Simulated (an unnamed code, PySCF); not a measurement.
## Rock-salt MgO, bulk modulus B0

Reference value: 170 GPa (measured, 0 K value with the zero-point phonon effect removed; as tabulated in Mejia-Rodriguez and Trickey (2018), arXiv:1807.09216).

Q: What do LDA, PBE, r²SCAN, Hartree–Fock, MP2 give, and how far is each from the reference?

A: 
```json
[
 {"level (code)": "LDA (unnamed code)", "value (GPa)": "172", "cell (Å³/atom)": "9.00", "error (%)": "+1.2"},
 {"level (code)": "PBE (unnamed code)", "value (GPa)": "149", "cell (Å³/atom)": "9.62", "error (%)": "-12.4"},
 {"level (code)": "r²SCAN (unnamed code)", "value (GPa)": "167", "cell (Å³/atom)": "9.29", "error (%)": "-1.8"},
 {"level (code)": "Hartree–Fock (PySCF)", "value (GPa)": "183 ± 5", "cell (Å³/atom)": "9.14", "error (%)": "+7.6"},
 {"level (code)": "MP2 (PySCF)", "value (GPa)": "153 ± 5", "cell (Å³/atom)": "9.55", "error (%)": "-10.0"}
]
```

Nearest, and too close to rank with a margin of 1.9 % (twice that across the reference) picked here for doubts on the reference and the settings: LDA (+1.2 %), r²SCAN (-1.8 %). PBE (-12.4 %) has the largest printed error, but MP2 (-10.0 %) can't be ranked against it, since MP2's bar takes in PBE's value. Within 5 %: LDA, r²SCAN.

A ± on a computed value is a rough bar: the spread of its extrapolation, a floor set from checks against published values, or a statistical error. Each level is taken at its own relaxed cell. Cutoffs differ between the levels. The unnamed code's density-functional values are scalar-relativistic, with PAW data made under PBE. PySCF's Hartree–Fock and MP2 values use pseudopotentials made for Hartree–Fock.

Differences are worked out from the printed values.

The unnamed code is an electronic-structure program.
